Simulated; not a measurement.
**NaSi (quartet): wB97M-V, B2PLYP over vertical spin and charge gaps, def2-QZVPP**

Aim: run NaSi (quartet) with these functionals over vertical spin and charge gaps, and hold them against the top wave-function level at the same points.

The runs use an electronic-structure code, Gaussian basis; def2-QZVPP, all electrons in the functionals, frozen cores in the correlation of double hybrids and RPA.

Plan: wB97M-V, B2PLYP, at charge 0, quartet; charge 0, doublet; charge 0, sextet; charge 1, triplet; charge 1, quintet.

**1. The geometry**

The geometry is a PBE0/def2-TZVP stationary point (not a proven minimum).

2 atoms, charge 0, spin multiplicity 4.

Atoms are counted from 1 here; the program's logs count them from 0.

Bond lengths: Si1–Na2 2.697 Å.

As a file:

```xyz
2
NaSi
Si    0.0000    0.0000    0.0000
Na    0.0000    0.0000    2.6971
```

No dispersion term is added; wB97M-V holds VV10 nonlocal correlation.

The geometry shown and the zero of energy belong to the point charge 0, quartet. The yardstick, UCCSD(T), and other wave-function levels (R restricted, U unrestricted, valence and pair active spaces) come from earlier runs.

**2. wB97M-V, charge 0, quartet**

File in.yaml:

```yaml
crystal:
  periodic: [false, false, false]
  atoms:
    - {symbol: Si, position_ang: [0.000000, 0.000000, 0.000000]}
    - {symbol: Na, position_ang: [0.000000, 0.000000, 2.697100]}
basis:
  gaussian: {orbitals: "def2-QZVPP.json"}
magnetization: {spin_polarized: true, initial_magnetization: 3}
hamiltonian: {xc: {name: wB97M-V}}
output: {orbitals: {seedname: orbitals}}
```

The run is started by

```bash
$ dft run in.yaml --threads 1 --pin off --events-out ev --progress --plain --max-ram 2393MiB
```

The program printed:

```text
Functional definition: wB97M-V
  name "wB97M-V"
  cite "Mardirossian & Head-Gordon, J. Chem. Phys. 144, 214110 (2016) doi:10.1063/1.4952647"
  cite "Becke, J. Chem. Phys. 107, 8554 (1997) doi:10.1063/1.475007"
  cite "Vydrov & Van Voorhis, J. Chem. Phys. 133, 244103 (2010) doi:10.1063/1.3521275"
  # Of w^i u^j: cxij and so on, Table III.
  parameter omega = 0.3/bohr
  parameter cx = 0.15
  parameter cx01 = 1.007
  parameter cx10 = 0.259
  parameter css00 = 0.443
  parameter css04 = -1.437
  parameter css10 = -4.535
  parameter css20 = -3.390
  parameter css43 = 4.278
  parameter cos00 = 1.000
  parameter cos10 = 1.358
  parameter cos20 = 2.924
  parameter cos21 = -8.812
  parameter cos60 = -1.390
  parameter cos61 = 9.142
  parameter b = 6.0
  parameter c = 0.01
  gx(w, u) = 1 - cx + cx01*u + cx10*w
  gss(w, u) = css00 + css04*u^4 + css10*w + css20*w^2 + css43*w^4*u^3
  gos(w, u) = cos00 + cos10*w + (cos20 + cos21*u)*w^2 + (cos60 + cos61*u)*w^6
  exchange = spin_sum(e_x_unif_sr(omega)*gx(b97_w, b97_u_x)) + cx*exact_x_sr(omega) + exact_x_lr(omega)
  correlation = spin_sum(e_c_pw_mod_same_spin*gss(b97_w, b97_u_same))
      + integral(e_c_pw_mod_opposite_spin*gos(b97_w_opposite, b97_u_opposite)) + vv10(b, c)
696 factors; their error is unknown
162 factors; integrals over basis functions are off by at most 1.7e-4 eV
mean field evaluation 1: about -12290.2943 eV, gradient 6.7e0 eV
mean field evaluation 2: about -12290.6256 eV, gradient 3.5e0 eV
mean field evaluation 4: about -12290.6733 eV, gradient 1.9e-1 eV
mean field evaluation 8: about -12290.6918 eV, gradient 3.3e-2 eV
mean field evaluation 16: about -12290.6919 eV, gradient 1.0e-4 eV
mean field -12290.69185337 eV, -451.6745946811 hartree, gradient 3.0e-5 eV, S^2 3.751148; 0 other end points of the search recorded, 0 dependent functions left out
reference -12290.69190743 eV, -451.6745966679 hartree; 14, 11 occupied and 114, 117 virtual orbitals, 696 factors
Total energy: -12290.69190743 eV, -451.6745966679 hartree
```

Run time: 14 s. Hardware: 1 thread of Arm Neoverse V2, shared host; peak memory 0.37 GiB.

From the report: ⟨S²⟩ of the determinant 3.751 (pure quartet: 3.75).

**3. wB97M-V, charge 0, doublet**

Edit in.yaml of step 2 so:

```diff
@@ -7,3 +7,3 @@
   gaussian: {orbitals: "def2-QZVPP.json"}
-magnetization: {spin_polarized: true, initial_magnetization: 3}
+magnetization: {spin_polarized: true, initial_magnetization: 1}
 hamiltonian: {xc: {name: wB97M-V}}
```

Same command.

The program printed:

```text
Functional definition: wB97M-V
  name "wB97M-V"
  cite "Mardirossian & Head-Gordon, J. Chem. Phys. 144, 214110 (2016) doi:10.1063/1.4952647"
  cite "Becke, J. Chem. Phys. 107, 8554 (1997) doi:10.1063/1.475007"
  cite "Vydrov & Van Voorhis, J. Chem. Phys. 133, 244103 (2010) doi:10.1063/1.3521275"
  # Of w^i u^j: cxij and so on, Table III.
  parameter omega = 0.3/bohr
  parameter cx = 0.15
  parameter cx01 = 1.007
  parameter cx10 = 0.259
  parameter css00 = 0.443
  parameter css04 = -1.437
  parameter css10 = -4.535
  parameter css20 = -3.390
  parameter css43 = 4.278
  parameter cos00 = 1.000
  parameter cos10 = 1.358
  parameter cos20 = 2.924
  parameter cos21 = -8.812
  parameter cos60 = -1.390
  parameter cos61 = 9.142
  parameter b = 6.0
  parameter c = 0.01
  gx(w, u) = 1 - cx + cx01*u + cx10*w
  gss(w, u) = css00 + css04*u^4 + css10*w + css20*w^2 + css43*w^4*u^3
  gos(w, u) = cos00 + cos10*w + (cos20 + cos21*u)*w^2 + (cos60 + cos61*u)*w^6
  exchange = spin_sum(e_x_unif_sr(omega)*gx(b97_w, b97_u_x)) + cx*exact_x_sr(omega) + exact_x_lr(omega)
  correlation = spin_sum(e_c_pw_mod_same_spin*gss(b97_w, b97_u_same))
      + integral(e_c_pw_mod_opposite_spin*gos(b97_w_opposite, b97_u_opposite)) + vv10(b, c)
696 factors; their error is unknown
162 factors; integrals over basis functions are off by at most 1.7e-4 eV
mean field evaluation 1: about -12290.1284 eV, gradient 5.4e0 eV
mean field evaluation 2: about -12290.2945 eV, gradient 2.3e0 eV
mean field evaluation 4: about -12290.3201 eV, gradient 1.4e-1 eV
mean field evaluation 8: about -12290.3368 eV, gradient 2.2e-2 eV
mean field evaluation 16: about -12290.3368 eV, gradient 1.7e-4 eV
mean field evaluation 32: about -12290.3724 eV, gradient 1.4e-5 eV
mean field -12290.37244015 eV, -451.6628564619 hartree, gradient 1.4e-5 eV, S^2 1.239887; 8 other end points of the search recorded, 0 dependent functions left out
reference -12290.37249154 eV, -451.6628583503 hartree; 13, 12 occupied and 115, 116 virtual orbitals, 696 factors
Total energy: -12290.37249154 eV, -451.6628583503 hartree
```

Run time: 58 s. Hardware: 1 thread of Arm Neoverse V2, shared host; peak memory 0.46 GiB.

From the report: ⟨S²⟩ of the determinant 1.240 (pure doublet: 0.75).

From charge 0, quartet: +30.8 kJ/mol.

**4. wB97M-V, charge 0, sextet**

Edit in.yaml of step 3 so:

```diff
@@ -7,3 +7,3 @@
   gaussian: {orbitals: "def2-QZVPP.json"}
-magnetization: {spin_polarized: true, initial_magnetization: 1}
+magnetization: {spin_polarized: true, initial_magnetization: 5}
 hamiltonian: {xc: {name: wB97M-V}}
```

Launched as before.

The program printed:

```text
Functional definition: wB97M-V
  name "wB97M-V"
  cite "Mardirossian & Head-Gordon, J. Chem. Phys. 144, 214110 (2016) doi:10.1063/1.4952647"
  cite "Becke, J. Chem. Phys. 107, 8554 (1997) doi:10.1063/1.475007"
  cite "Vydrov & Van Voorhis, J. Chem. Phys. 133, 244103 (2010) doi:10.1063/1.3521275"
  # Of w^i u^j: cxij and so on, Table III.
  parameter omega = 0.3/bohr
  parameter cx = 0.15
  parameter cx01 = 1.007
  parameter cx10 = 0.259
  parameter css00 = 0.443
  parameter css04 = -1.437
  parameter css10 = -4.535
  parameter css20 = -3.390
  parameter css43 = 4.278
  parameter cos00 = 1.000
  parameter cos10 = 1.358
  parameter cos20 = 2.924
  parameter cos21 = -8.812
  parameter cos60 = -1.390
  parameter cos61 = 9.142
  parameter b = 6.0
  parameter c = 0.01
  gx(w, u) = 1 - cx + cx01*u + cx10*w
  gss(w, u) = css00 + css04*u^4 + css10*w + css20*w^2 + css43*w^4*u^3
  gos(w, u) = cos00 + cos10*w + (cos20 + cos21*u)*w^2 + (cos60 + cos61*u)*w^6
  exchange = spin_sum(e_x_unif_sr(omega)*gx(b97_w, b97_u_x)) + cx*exact_x_sr(omega) + exact_x_lr(omega)
  correlation = spin_sum(e_c_pw_mod_same_spin*gss(b97_w, b97_u_same))
      + integral(e_c_pw_mod_opposite_spin*gos(b97_w_opposite, b97_u_opposite)) + vv10(b, c)
696 factors; their error is unknown
162 factors; integrals over basis functions are off by at most 1.7e-4 eV
mean field evaluation 1: about -12283.9083 eV, gradient 3.6e0 eV
mean field evaluation 2: about -12284.0659 eV, gradient 1.4e0 eV
mean field evaluation 4: about -12284.0819 eV, gradient 1.3e-1 eV
mean field evaluation 8: about -12284.0994 eV, gradient 2.4e-2 eV
mean field evaluation 16: about -12284.0995 eV, gradient 6.4e-5 eV
mean field -12284.09945084 eV, -451.4323283566 hartree, gradient 6.4e-5 eV, S^2 8.750056; 0 other end points of the search recorded, 0 dependent functions left out
reference -12284.09948548 eV, -451.4323296298 hartree; 15, 10 occupied and 113, 118 virtual orbitals, 696 factors
Total energy: -12284.09948548 eV, -451.4323296298 hartree
```

It took 14 s on 1 thread of Arm Neoverse V2, shared host; peak memory 0.37 GiB.

From the report: ⟨S²⟩ of the determinant 8.750 (pure sextet: 8.75).

From charge 0, quartet: +636.1 kJ/mol.

**5. wB97M-V, charge 1, triplet**

Edit in.yaml of step 4 so:

```diff
@@ -7,3 +7,4 @@
   gaussian: {orbitals: "def2-QZVPP.json"}
-magnetization: {spin_polarized: true, initial_magnetization: 5}
+total_charge: 1
+magnetization: {spin_polarized: true, initial_magnetization: 2}
 hamiltonian: {xc: {name: wB97M-V}}
```

Same command.

The program printed:

```text
Functional definition: wB97M-V
  name "wB97M-V"
  cite "Mardirossian & Head-Gordon, J. Chem. Phys. 144, 214110 (2016) doi:10.1063/1.4952647"
  cite "Becke, J. Chem. Phys. 107, 8554 (1997) doi:10.1063/1.475007"
  cite "Vydrov & Van Voorhis, J. Chem. Phys. 133, 244103 (2010) doi:10.1063/1.3521275"
  # Of w^i u^j: cxij and so on, Table III.
  parameter omega = 0.3/bohr
  parameter cx = 0.15
  parameter cx01 = 1.007
  parameter cx10 = 0.259
  parameter css00 = 0.443
  parameter css04 = -1.437
  parameter css10 = -4.535
  parameter css20 = -3.390
  parameter css43 = 4.278
  parameter cos00 = 1.000
  parameter cos10 = 1.358
  parameter cos20 = 2.924
  parameter cos21 = -8.812
  parameter cos60 = -1.390
  parameter cos61 = 9.142
  parameter b = 6.0
  parameter c = 0.01
  gx(w, u) = 1 - cx + cx01*u + cx10*w
  gss(w, u) = css00 + css04*u^4 + css10*w + css20*w^2 + css43*w^4*u^3
  gos(w, u) = cos00 + cos10*w + (cos20 + cos21*u)*w^2 + (cos60 + cos61*u)*w^6
  exchange = spin_sum(e_x_unif_sr(omega)*gx(b97_w, b97_u_x)) + cx*exact_x_sr(omega) + exact_x_lr(omega)
  correlation = spin_sum(e_c_pw_mod_same_spin*gss(b97_w, b97_u_same))
      + integral(e_c_pw_mod_opposite_spin*gos(b97_w_opposite, b97_u_opposite)) + vv10(b, c)
696 factors; their error is unknown
162 factors; integrals over basis functions are off by at most 1.7e-4 eV
mean field evaluation 1: about -12284.1724 eV, gradient 8.7e0 eV
mean field evaluation 2: about -12284.5390 eV, gradient 4.0e0 eV
mean field evaluation 4: about -12284.5610 eV, gradient 3.9e-1 eV
mean field evaluation 8: about -12284.5780 eV, gradient 2.1e-2 eV
mean field evaluation 16: about -12284.5780 eV, gradient 7.2e-5 eV
mean field -12284.57801903 eV, -451.4499154133 hartree, gradient 3.3e-6 eV, S^2 2.001529; 1 other end points of the search recorded, 0 dependent functions left out
reference -12284.57806079 eV, -451.4499169480 hartree; 13, 11 occupied and 115, 117 virtual orbitals, 696 factors
Total energy: -12284.57806079 eV, -451.4499169480 hartree
```

It took 30 s on 1 thread of Arm Neoverse V2, shared host; peak memory 0.44 GiB.

From the report: ⟨S²⟩ of the determinant 2.002 (pure triplet: 2.00).

From charge 0, quartet: +589.9 kJ/mol.

**6. wB97M-V, charge 1, quintet**

Edit in.yaml of step 5 so:

```diff
@@ -8,3 +8,3 @@
 total_charge: 1
-magnetization: {spin_polarized: true, initial_magnetization: 2}
+magnetization: {spin_polarized: true, initial_magnetization: 4}
 hamiltonian: {xc: {name: wB97M-V}}
```

Same command.

The program printed:

```text
Functional definition: wB97M-V
  name "wB97M-V"
  cite "Mardirossian & Head-Gordon, J. Chem. Phys. 144, 214110 (2016) doi:10.1063/1.4952647"
  cite "Becke, J. Chem. Phys. 107, 8554 (1997) doi:10.1063/1.475007"
  cite "Vydrov & Van Voorhis, J. Chem. Phys. 133, 244103 (2010) doi:10.1063/1.3521275"
  # Of w^i u^j: cxij and so on, Table III.
  parameter omega = 0.3/bohr
  parameter cx = 0.15
  parameter cx01 = 1.007
  parameter cx10 = 0.259
  parameter css00 = 0.443
  parameter css04 = -1.437
  parameter css10 = -4.535
  parameter css20 = -3.390
  parameter css43 = 4.278
  parameter cos00 = 1.000
  parameter cos10 = 1.358
  parameter cos20 = 2.924
  parameter cos21 = -8.812
  parameter cos60 = -1.390
  parameter cos61 = 9.142
  parameter b = 6.0
  parameter c = 0.01
  gx(w, u) = 1 - cx + cx01*u + cx10*w
  gss(w, u) = css00 + css04*u^4 + css10*w + css20*w^2 + css43*w^4*u^3
  gos(w, u) = cos00 + cos10*w + (cos20 + cos21*u)*w^2 + (cos60 + cos61*u)*w^6
  exchange = spin_sum(e_x_unif_sr(omega)*gx(b97_w, b97_u_x)) + cx*exact_x_sr(omega) + exact_x_lr(omega)
  correlation = spin_sum(e_c_pw_mod_same_spin*gss(b97_w, b97_u_same))
      + integral(e_c_pw_mod_opposite_spin*gos(b97_w_opposite, b97_u_opposite)) + vv10(b, c)
696 factors; their error is unknown
162 factors; integrals over basis functions are off by at most 1.7e-4 eV
mean field evaluation 1: about -12279.5096 eV, gradient 6.8e0 eV
mean field evaluation 2: about -12279.7230 eV, gradient 3.1e0 eV
mean field evaluation 4: about -12279.7383 eV, gradient 3.5e-1 eV
mean field evaluation 8: about -12279.7565 eV, gradient 2.8e-2 eV
mean field evaluation 16: about -12279.7566 eV, gradient 2.2e-5 eV
mean field -12279.75655269 eV, -451.2727297933 hartree, gradient 2.2e-5 eV, S^2 6.000029; 0 other end points of the search recorded, 0 dependent functions left out
reference -12279.75659110 eV, -451.2727312048 hartree; 14, 10 occupied and 114, 118 virtual orbitals, 696 factors
Total energy: -12279.75659110 eV, -451.2727312048 hartree
```

It took 13 s on 1 thread of Arm Neoverse V2, shared host; peak memory 0.37 GiB.

From the report: ⟨S²⟩ of the determinant 6.000 (pure quintet: 6.00).

From charge 0, quartet: +1055.1 kJ/mol.

(Continued in part 2 of 2.)
